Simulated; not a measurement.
# BC (doublet): r2SCANh, CAM-B3LYP over a scan of the distance B1–C2, cc-pVDZ

Aim: run BC (doublet) with these functionals over a scan of the distance B1–C2, and hold them against the top wave-function level at the same points.

Method: cc-pVDZ, all electrons in the functionals; program: unnamed code, Gaussian basis.

Plan: r2SCANh, CAM-B3LYP, at 1.191 Å; 1.344 Å; 1.489 Å; 1.669 Å; 1.849 Å; 2.105 Å; 2.397 Å; 2.790 Å; 3.351 Å; 3.935 Å; 4.938 Å.

29 further runs of the same task are left out: 3 for a known fault of the program, 19 that didn't finish, 7 set aside as unsound or not needed.

**1. The system**

The geometry derives from a PBE0/def2-TZVP stationary point (not a proven minimum). One bond is set to the value named and the two fragments are kept rigid.

2 atoms, charge 0, spin multiplicity 2.

Atoms are counted from 1 here; the program's logs count them from 0.

Bond lengths: B1–C2 1.489 Å.

No dispersion term is added.

The geometry shown and the zero of energy belong to the point 1.489 Å. The yardstick, FCI, and other wave-function levels (R restricted, U unrestricted, valence and pair active spaces) come from earlier runs.

**2. r2SCANh, 1.191 Å**

in.yaml reads:

```yaml
crystal:
  periodic: [false, false, false]
  atoms:
    - {symbol: B, position_ang: [0.000000, 0.000000, 0.000000]}
    - {symbol: C, position_ang: [0.000000, 0.000000, 1.191000]}
basis:
  gaussian: {orbitals: cc-pVDZ}
magnetization: {spin_polarized: true, initial_magnetization: 1}
hamiltonian: {xc: {name: r2SCANh}}
```

Launch:

```bash
$ dft run in.yaml --threads 1 --pin off --events-out ev --progress --plain --max-ram 2393MiB
```

Log:

```text
Functional definition: r2SCANh
  name "r2SCANh"
  cite "Bursch, Neugebauer, Ehlert & Grimme, J. Chem. Phys. 156, 134105 (2022) doi:10.1063/5.0086040"
  cite "Furness, Kaplan, Ning, Perdew & Sun, J. Phys. Chem. Lett. 11, 8208 (2020) doi:10.1021/acs.jpclett.0c02405"
  cite "Furness, Kaplan, Ning, Perdew & Sun, J. Phys. Chem. Lett. 11, 9248 (2020) doi:10.1021/acs.jpclett.0c03077"
  parent r2scan
  parameter a = 0.1
  parameter k0 = 0.174
  parameter k1 = 0.065
  parameter a1 = 4.9479
  exchange = (1 - a)*r2scan_x(k0 = k0, k1 = k1, a1 = a1) + a*exact_x
  correlation = r2scan_c
266 factors; integrals over basis functions are off by at most 1.2e-3 eV
mean field evaluation 1: about -1695.0617 eV, gradient 3.1e1 eV
mean field evaluation 2: about -1669.0329 eV, gradient 6.1e1 eV
mean field evaluation 4: about -1700.4480 eV, gradient 3.8e0 eV
mean field evaluation 8: about -1700.5794 eV, gradient 1.4e-1 eV
mean field evaluation 16: about -1700.5797 eV, gradient 1.2e-3 eV
mean field evaluation 32: about -1700.4603 eV, gradient 3.5e0 eV
mean field evaluation 64: about -1696.2291 eV, gradient 1.8e1 eV
mean field evaluation 96: about -1701.9385 eV, gradient 2.6e0 eV
mean field evaluation 128: about -1701.9390 eV, gradient 3.0e0 eV
mean field -1702.24166255 eV, -62.5562272780 hartree, gradient 1.2e-5 eV, S^2 1.679888; 15 other end points of the search recorded, 0 dependent functions left out
reference -1702.24166931 eV, -62.5562275262 hartree; 6, 5 occupied and 22, 23 virtual orbitals, 266 factors
Total energy: -1702.24166931 eV, -62.5562275262 hartree
```

Wall time 5.5 s (1 thread of Arm Neoverse V2, shared host).

From the report: ⟨S²⟩ of the determinant 1.680 (pure doublet: 0.75). The determinant is far from a pure spin state, so its energy mixes those of several spin states (harmless only where they are near-degenerate, as at dissociation).

**3. r2SCANh, 1.344 Å**

Changes to in.yaml since step 2:

```diff
@@ -4,3 +4,3 @@
     - {symbol: B, position_ang: [0.000000, 0.000000, 0.000000]}
-    - {symbol: C, position_ang: [0.000000, 0.000000, 1.191000]}
+    - {symbol: C, position_ang: [0.000000, 0.000000, 1.344000]}
 basis:
```

The command is unchanged.

Log (excerpt; [...] marks lines left out):

```text
Functional definition: r2SCANh
  name "r2SCANh"
  cite "Bursch, Neugebauer, Ehlert & Grimme, J. Chem. Phys. 156, 134105 (2022) doi:10.1063/5.0086040"
  cite "Furness, Kaplan, Ning, Perdew & Sun, J. Phys. Chem. Lett. 11, 8208 (2020) doi:10.1021/acs.jpclett.0c02405"
  cite "Furness, Kaplan, Ning, Perdew & Sun, J. Phys. Chem. Lett. 11, 9248 (2020) doi:10.1021/acs.jpclett.0c03077"
  parent r2scan
[...]
268 factors; integrals over basis functions are off by at most 6.9e-4 eV
[...]
mean field -1703.65760001 eV, -62.6082620199 hartree, gradient 7.9e-6 eV, S^2 1.650690; 4 other end points of the search recorded, 0 dependent functions left out
reference -1703.65760676 eV, -62.6082622680 hartree; 6, 5 occupied and 22, 23 virtual orbitals, 268 factors
Total energy: -1703.65760676 eV, -62.6082622680 hartree
```

Run time: 2.2 s. Hardware: 1 thread of Arm Neoverse V2, shared host.

From the report: ⟨S²⟩ of the determinant 1.651 (pure doublet: 0.75). The determinant is far from a pure spin state, so its energy mixes those of several spin states (harmless only where they are near-degenerate, as at dissociation).

**4. r2SCANh, 1.489 Å**

Changes to in.yaml since step 3:

```diff
@@ -4,3 +4,3 @@
     - {symbol: B, position_ang: [0.000000, 0.000000, 0.000000]}
-    - {symbol: C, position_ang: [0.000000, 0.000000, 1.344000]}
+    - {symbol: C, position_ang: [0.000000, 0.000000, 1.488912]}
 basis:
```

Same command.

Log (excerpt; [...] marks lines left out):

```text
Functional definition: r2SCANh
  name "r2SCANh"
  cite "Bursch, Neugebauer, Ehlert & Grimme, J. Chem. Phys. 156, 134105 (2022) doi:10.1063/5.0086040"
  cite "Furness, Kaplan, Ning, Perdew & Sun, J. Phys. Chem. Lett. 11, 8208 (2020) doi:10.1021/acs.jpclett.0c02405"
  cite "Furness, Kaplan, Ning, Perdew & Sun, J. Phys. Chem. Lett. 11, 9248 (2020) doi:10.1021/acs.jpclett.0c03077"
  parent r2scan
[...]
266 factors; integrals over basis functions are off by at most 1.4e-3 eV
[...]
mean field -1703.92586513 eV, -62.6181205813 hartree, gradient 6.7e-6 eV, S^2 1.780672; 9 other end points of the search recorded, 0 dependent functions left out
reference -1703.92587216 eV, -62.6181208393 hartree; 6, 5 occupied and 22, 23 virtual orbitals, 266 factors
Total energy: -1703.92587216 eV, -62.6181208393 hartree
```

Run time: 5 s. Hardware: 1 thread of Arm Neoverse V2, shared host.

From the report: ⟨S²⟩ of the determinant 1.781 (pure doublet: 0.75). The determinant is far from a pure spin state, so its energy mixes those of several spin states (harmless only where they are near-degenerate, as at dissociation).

**5. r2SCANh, 1.669 Å**

Changes to in.yaml since step 4:

```diff
@@ -4,3 +4,3 @@
     - {symbol: B, position_ang: [0.000000, 0.000000, 0.000000]}
-    - {symbol: C, position_ang: [0.000000, 0.000000, 1.488912]}
+    - {symbol: C, position_ang: [0.000000, 0.000000, 1.669000]}
 basis:
```

Same command.

Log (excerpt; [...] marks lines left out):

```text
Functional definition: r2SCANh
  name "r2SCANh"
  cite "Bursch, Neugebauer, Ehlert & Grimme, J. Chem. Phys. 156, 134105 (2022) doi:10.1063/5.0086040"
  cite "Furness, Kaplan, Ning, Perdew & Sun, J. Phys. Chem. Lett. 11, 8208 (2020) doi:10.1021/acs.jpclett.0c02405"
  cite "Furness, Kaplan, Ning, Perdew & Sun, J. Phys. Chem. Lett. 11, 9248 (2020) doi:10.1021/acs.jpclett.0c03077"
  parent r2scan
[...]
268 factors; integrals over basis functions are off by at most 1.0e-3 eV
[...]
mean field -1703.60664174 eV, -62.6063893378 hartree, gradient 2.1e-6 eV, S^2 1.781027; 4 other end points of the search recorded, 0 dependent functions left out
reference -1703.60664884 eV, -62.6063895987 hartree; 6, 5 occupied and 22, 23 virtual orbitals, 268 factors
Total energy: -1703.60664884 eV, -62.6063895987 hartree
```

Run time: 3.4 s. Hardware: 1 thread of Arm Neoverse V2, shared host.

From the report: ⟨S²⟩ of the determinant 1.781 (pure doublet: 0.75). The determinant is far from a pure spin state, so its energy mixes those of several spin states (harmless only where they are near-degenerate, as at dissociation).

From 1.489 Å: +7.4 kcal/mol.

**6. r2SCANh, 1.849 Å**

Changes to in.yaml since step 5:

```diff
@@ -4,3 +4,3 @@
     - {symbol: B, position_ang: [0.000000, 0.000000, 0.000000]}
-    - {symbol: C, position_ang: [0.000000, 0.000000, 1.669000]}
+    - {symbol: C, position_ang: [0.000000, 0.000000, 1.849000]}
 basis:
```

The command is unchanged.

Log (excerpt; [...] marks lines left out):

```text
Functional definition: r2SCANh
  name "r2SCANh"
  cite "Bursch, Neugebauer, Ehlert & Grimme, J. Chem. Phys. 156, 134105 (2022) doi:10.1063/5.0086040"
  cite "Furness, Kaplan, Ning, Perdew & Sun, J. Phys. Chem. Lett. 11, 8208 (2020) doi:10.1021/acs.jpclett.0c02405"
  cite "Furness, Kaplan, Ning, Perdew & Sun, J. Phys. Chem. Lett. 11, 9248 (2020) doi:10.1021/acs.jpclett.0c03077"
  parent r2scan
[...]
268 factors; integrals over basis functions are off by at most 1.1e-3 eV
[...]
mean field -1702.93460317 eV, -62.5816923760 hartree, gradient 3.1e-6 eV, S^2 1.829417; 12 other end points of the search recorded, 0 dependent functions left out
reference -1702.93461026 eV, -62.5816926364 hartree; 6, 5 occupied and 22, 23 virtual orbitals, 268 factors
Total energy: -1702.93461026 eV, -62.5816926364 hartree
```

Wall time 6 s (1 thread of Arm Neoverse V2, shared host).

From the report: ⟨S²⟩ of the determinant 1.829 (pure doublet: 0.75). The determinant is far from a pure spin state, so its energy mixes those of several spin states (harmless only where they are near-degenerate, as at dissociation).

From 1.489 Å: +22.9 kcal/mol.

**7. r2SCANh, 2.105 Å**

Changes to in.yaml since step 6:

```diff
@@ -4,3 +4,3 @@
     - {symbol: B, position_ang: [0.000000, 0.000000, 0.000000]}
-    - {symbol: C, position_ang: [0.000000, 0.000000, 1.849000]}
+    - {symbol: C, position_ang: [0.000000, 0.000000, 2.105000]}
 basis:
```

Launched as before.

Log (excerpt; [...] marks lines left out):

```text
Functional definition: r2SCANh
  name "r2SCANh"
  cite "Bursch, Neugebauer, Ehlert & Grimme, J. Chem. Phys. 156, 134105 (2022) doi:10.1063/5.0086040"
  cite "Furness, Kaplan, Ning, Perdew & Sun, J. Phys. Chem. Lett. 11, 8208 (2020) doi:10.1021/acs.jpclett.0c02405"
  cite "Furness, Kaplan, Ning, Perdew & Sun, J. Phys. Chem. Lett. 11, 9248 (2020) doi:10.1021/acs.jpclett.0c03077"
  parent r2scan
[...]
268 factors; integrals over basis functions are off by at most 1.2e-3 eV
[...]
mean field -1701.96687300 eV, -62.5461289483 hartree, gradient 7.7e-6 eV, S^2 1.808737; 16 other end points of the search recorded, 0 dependent functions left out
reference -1701.96688011 eV, -62.5461292094 hartree; 6, 5 occupied and 22, 23 virtual orbitals, 268 factors
Total energy: -1701.96688011 eV, -62.5461292094 hartree
```

Wall time 8.5 s (1 thread of Arm Neoverse V2, shared host).

From the report: ⟨S²⟩ of the determinant 1.809 (pure doublet: 0.75). The determinant is far from a pure spin state, so its energy mixes those of several spin states (harmless only where they are near-degenerate, as at dissociation).

From 1.489 Å: +45.2 kcal/mol.

**8. r2SCANh, 2.397 Å**

Changes to in.yaml since step 7:

```diff
@@ -4,3 +4,3 @@
     - {symbol: B, position_ang: [0.000000, 0.000000, 0.000000]}
-    - {symbol: C, position_ang: [0.000000, 0.000000, 2.105000]}
+    - {symbol: C, position_ang: [0.000000, 0.000000, 2.397000]}
 basis:
```

Launched as before.

Log (excerpt; [...] marks lines left out):

```text
Functional definition: r2SCANh
  name "r2SCANh"
  cite "Bursch, Neugebauer, Ehlert & Grimme, J. Chem. Phys. 156, 134105 (2022) doi:10.1063/5.0086040"
  cite "Furness, Kaplan, Ning, Perdew & Sun, J. Phys. Chem. Lett. 11, 8208 (2020) doi:10.1021/acs.jpclett.0c02405"
  cite "Furness, Kaplan, Ning, Perdew & Sun, J. Phys. Chem. Lett. 11, 9248 (2020) doi:10.1021/acs.jpclett.0c03077"
  parent r2scan
[...]
266 factors; integrals over basis functions are off by at most 1.1e-3 eV
[...]
mean field -1701.05665281 eV, -62.5126789730 hartree, gradient 2.8e-6 eV, S^2 1.738635; 20 other end points of the search recorded, 0 dependent functions left out
reference -1701.05666004 eV, -62.5126792388 hartree; 6, 5 occupied and 22, 23 virtual orbitals, 266 factors
Total energy: -1701.05666004 eV, -62.5126792388 hartree
```

Run time: 8.5 s. Hardware: 1 thread of Arm Neoverse V2, shared host.

From the report: ⟨S²⟩ of the determinant 1.739 (pure doublet: 0.75). The determinant is far from a pure spin state, so its energy mixes those of several spin states (harmless only where they are near-degenerate, as at dissociation).

From 1.489 Å: +66.2 kcal/mol.

**9. r2SCANh, 2.790 Å**

Changes to in.yaml since step 8:

```diff
@@ -4,3 +4,3 @@
     - {symbol: B, position_ang: [0.000000, 0.000000, 0.000000]}
-    - {symbol: C, position_ang: [0.000000, 0.000000, 2.397000]}
+    - {symbol: C, position_ang: [0.000000, 0.000000, 2.790000]}
 basis:
```

Same command.

Log (excerpt; [...] marks lines left out):

```text
Functional definition: r2SCANh
  name "r2SCANh"
  cite "Bursch, Neugebauer, Ehlert & Grimme, J. Chem. Phys. 156, 134105 (2022) doi:10.1063/5.0086040"
  cite "Furness, Kaplan, Ning, Perdew & Sun, J. Phys. Chem. Lett. 11, 8208 (2020) doi:10.1021/acs.jpclett.0c02405"
  cite "Furness, Kaplan, Ning, Perdew & Sun, J. Phys. Chem. Lett. 11, 9248 (2020) doi:10.1021/acs.jpclett.0c03077"
  parent r2scan
[...]
266 factors; integrals over basis functions are off by at most 8.3e-4 eV
[...]
mean field -1700.28982406 eV, -62.4844985365 hartree, gradient 3.1e-6 eV, S^2 1.758867; 23 other end points of the search recorded, 0 dependent functions left out
reference -1700.28983156 eV, -62.4844988118 hartree; 6, 5 occupied and 22, 23 virtual orbitals, 266 factors
Total energy: -1700.28983156 eV, -62.4844988118 hartree
```

It took 14 s on 1 thread of Arm Neoverse V2, shared host.

From the report: ⟨S²⟩ of the determinant 1.759 (pure doublet: 0.75). The determinant is far from a pure spin state, so its energy mixes those of several spin states (harmless only where they are near-degenerate, as at dissociation).

From 1.489 Å: +83.8 kcal/mol.

**10. r2SCANh, 3.351 Å**

Changes to in.yaml since step 9:

```diff
@@ -4,3 +4,3 @@
     - {symbol: B, position_ang: [0.000000, 0.000000, 0.000000]}
-    - {symbol: C, position_ang: [0.000000, 0.000000, 2.790000]}
+    - {symbol: C, position_ang: [0.000000, 0.000000, 3.351000]}
 basis:
```

The command is unchanged.

Log (excerpt; [...] marks lines left out):

```text
Functional definition: r2SCANh
  name "r2SCANh"
  cite "Bursch, Neugebauer, Ehlert & Grimme, J. Chem. Phys. 156, 134105 (2022) doi:10.1063/5.0086040"
  cite "Furness, Kaplan, Ning, Perdew & Sun, J. Phys. Chem. Lett. 11, 8208 (2020) doi:10.1021/acs.jpclett.0c02405"
  cite "Furness, Kaplan, Ning, Perdew & Sun, J. Phys. Chem. Lett. 11, 9248 (2020) doi:10.1021/acs.jpclett.0c03077"
  parent r2scan
[...]
266 factors; integrals over basis functions are off by at most 3.7e-4 eV
[...]
mean field -1699.90476488 eV, -62.4703478725 hartree, gradient 2.0e-6 eV, S^2 1.763184; 7 other end points of the search recorded, 0 dependent functions left out
reference -1699.90477280 eV, -62.4703481634 hartree; 6, 5 occupied and 22, 23 virtual orbitals, 266 factors
Total energy: -1699.90477280 eV, -62.4703481634 hartree
```

It took 6.5 s on 1 thread of Arm Neoverse V2, shared host.

From the report: ⟨S²⟩ of the determinant 1.763 (pure doublet: 0.75). The determinant is far from a pure spin state, so its energy mixes those of several spin states (harmless only where they are near-degenerate, as at dissociation).

From 1.489 Å: +92.7 kcal/mol.

**11. r2SCANh, 3.935 Å**

Changes to in.yaml since step 10:

```diff
@@ -4,3 +4,3 @@
     - {symbol: B, position_ang: [0.000000, 0.000000, 0.000000]}
-    - {symbol: C, position_ang: [0.000000, 0.000000, 3.351000]}
+    - {symbol: C, position_ang: [0.000000, 0.000000, 3.935000]}
 basis:
```

The command is unchanged.

Log (excerpt; [...] marks lines left out):

```text
Functional definition: r2SCANh
  name "r2SCANh"
  cite "Bursch, Neugebauer, Ehlert & Grimme, J. Chem. Phys. 156, 134105 (2022) doi:10.1063/5.0086040"
  cite "Furness, Kaplan, Ning, Perdew & Sun, J. Phys. Chem. Lett. 11, 8208 (2020) doi:10.1021/acs.jpclett.0c02405"
  cite "Furness, Kaplan, Ning, Perdew & Sun, J. Phys. Chem. Lett. 11, 9248 (2020) doi:10.1021/acs.jpclett.0c03077"
  parent r2scan
[...]
266 factors; integrals over basis functions are off by at most 3.7e-4 eV
[...]
mean field -1699.76038230 eV, -62.4650419106 hartree, gradient 3.1e-6 eV, S^2 1.760673; 7 other end points of the search recorded, 0 dependent functions left out
reference -1699.76039068 eV, -62.4650422184 hartree; 6, 5 occupied and 22, 23 virtual orbitals, 266 factors
Total energy: -1699.76039068 eV, -62.4650422184 hartree
```

Wall time 5.5 s (1 thread of Arm Neoverse V2, shared host).

From the report: ⟨S²⟩ of the determinant 1.761 (pure doublet: 0.75). The determinant is far from a pure spin state, so its energy mixes those of several spin states (harmless only where they are near-degenerate, as at dissociation).

From 1.489 Å: +96.1 kcal/mol.

**12. r2SCANh, 4.938 Å**

Changes to in.yaml since step 11:

```diff
@@ -4,3 +4,3 @@
     - {symbol: B, position_ang: [0.000000, 0.000000, 0.000000]}
-    - {symbol: C, position_ang: [0.000000, 0.000000, 3.935000]}
+    - {symbol: C, position_ang: [0.000000, 0.000000, 4.938000]}
 basis:
```

Same command.

Log (excerpt; [...] marks lines left out):

```text
Functional definition: r2SCANh
  name "r2SCANh"
  cite "Bursch, Neugebauer, Ehlert & Grimme, J. Chem. Phys. 156, 134105 (2022) doi:10.1063/5.0086040"
  cite "Furness, Kaplan, Ning, Perdew & Sun, J. Phys. Chem. Lett. 11, 8208 (2020) doi:10.1021/acs.jpclett.0c02405"
  cite "Furness, Kaplan, Ning, Perdew & Sun, J. Phys. Chem. Lett. 11, 9248 (2020) doi:10.1021/acs.jpclett.0c03077"
  parent r2scan
[...]
266 factors; integrals over basis functions are off by at most 4.9e-4 eV
[...]
mean field -1699.69122320 eV, -62.4625003604 hartree, gradient 1.6e-6 eV, S^2 1.760271; 7 other end points of the search recorded, 0 dependent functions left out
reference -1699.69123243 eV, -62.4625006996 hartree; 6, 5 occupied and 22, 23 virtual orbitals, 266 factors
Total energy: -1699.69123243 eV, -62.4625006996 hartree
```

Run time: 12 s. Hardware: 1 thread of Arm Neoverse V2, shared host.

From the report: ⟨S²⟩ of the determinant 1.760 (pure doublet: 0.75). The determinant is far from a pure spin state, so its energy mixes those of several spin states (harmless only where they are near-degenerate, as at dissociation).

From 1.489 Å: +97.7 kcal/mol.

**13. CAM-B3LYP, 1.191 Å**

in.yaml reads:

```yaml
crystal:
  periodic: [false, false, false]
  atoms:
    - {symbol: B, position_ang: [0.000000, 0.000000, 0.000000]}
    - {symbol: C, position_ang: [0.000000, 0.000000, 1.191000]}
basis:
  gaussian: {orbitals: cc-pVDZ}
magnetization: {spin_polarized: true, initial_magnetization: 1}
hamiltonian: {xc: {name: CAM-B3LYP}}
```

Same command.

Log (excerpt; [...] marks lines left out):

```text
Functional definition: CAM-B3LYP
  name "CAM-B3LYP"
  cite "Yanai, Tew & Handy, Chem. Phys. Lett. 393, 51 (2004) doi:10.1016/j.cplett.2004.06.011"
  cite "Iikura, Tsuneda, Yanai & Hirao, J. Chem. Phys. 115, 3540 (2001) doi:10.1063/1.1383587"
  cite "Becke, Phys. Rev. A 38, 3098 (1988) doi:10.1103/PhysRevA.38.3098"
  cite "Lee, Yang & Parr, Phys. Rev. B 37, 785 (1988) doi:10.1103/PhysRevB.37.785"
  cite "Vosko, Wilk & Nusair, Can. J. Phys. 58, 1200 (1980) doi:10.1139/p80-159"
[...]
  # Exact exchange under (alpha + beta erf(omega r))/r, Becke's under what is left of 1/r.
[...]
266 factors; integrals over basis functions are off by at most 1.2e-3 eV
92 factors; integrals over basis functions are off by at most 1.2e-5 eV
[...]
mean field -1701.99422917 eV, -62.5471342687 hartree, gradient 2.1e-5 eV, S^2 1.640038; 9 other end points of the search recorded, 0 dependent functions left out
reference -1701.99430601 eV, -62.5471370927 hartree; 6, 5 occupied and 22, 23 virtual orbitals, 266 factors
Total energy: -1701.99430601 eV, -62.5471370927 hartree
```

Run time: 3.6 s. Hardware: 1 thread of Arm Neoverse V2, shared host.

From the report: ⟨S²⟩ of the determinant 1.640 (pure doublet: 0.75). The determinant is far from a pure spin state, so its energy mixes those of several spin states (harmless only where they are near-degenerate, as at dissociation).

**14. CAM-B3LYP, 1.344 Å**

Changes to in.yaml since step 13:

```diff
@@ -4,3 +4,3 @@
     - {symbol: B, position_ang: [0.000000, 0.000000, 0.000000]}
-    - {symbol: C, position_ang: [0.000000, 0.000000, 1.191000]}
+    - {symbol: C, position_ang: [0.000000, 0.000000, 1.344000]}
 basis:
```

Same command.

Log (excerpt; [...] marks lines left out):

```text
Functional definition: CAM-B3LYP
  name "CAM-B3LYP"
  cite "Yanai, Tew & Handy, Chem. Phys. Lett. 393, 51 (2004) doi:10.1016/j.cplett.2004.06.011"
  cite "Iikura, Tsuneda, Yanai & Hirao, J. Chem. Phys. 115, 3540 (2001) doi:10.1063/1.1383587"
  cite "Becke, Phys. Rev. A 38, 3098 (1988) doi:10.1103/PhysRevA.38.3098"
  cite "Lee, Yang & Parr, Phys. Rev. B 37, 785 (1988) doi:10.1103/PhysRevB.37.785"
  cite "Vosko, Wilk & Nusair, Can. J. Phys. 58, 1200 (1980) doi:10.1139/p80-159"
[...]
  # Exact exchange under (alpha + beta erf(omega r))/r, Becke's under what is left of 1/r.
[...]
268 factors; integrals over basis functions are off by at most 6.9e-4 eV
92 factors; integrals over basis functions are off by at most 1.2e-5 eV
[...]
mean field -1703.33400420 eV, -62.5963700931 hartree, gradient 1.9e-6 eV, S^2 1.582742; 6 other end points of the search recorded, 0 dependent functions left out
reference -1703.33408187 eV, -62.5963729475 hartree; 6, 5 occupied and 22, 23 virtual orbitals, 268 factors
Total energy: -1703.33408187 eV, -62.5963729475 hartree
```

Run time: 1.7 s. Hardware: 1 thread of Arm Neoverse V2, shared host.

From the report: ⟨S²⟩ of the determinant 1.583 (pure doublet: 0.75). The determinant is far from a pure spin state, so its energy mixes those of several spin states (harmless only where they are near-degenerate, as at dissociation).

(Continued in part 2 of 2.)
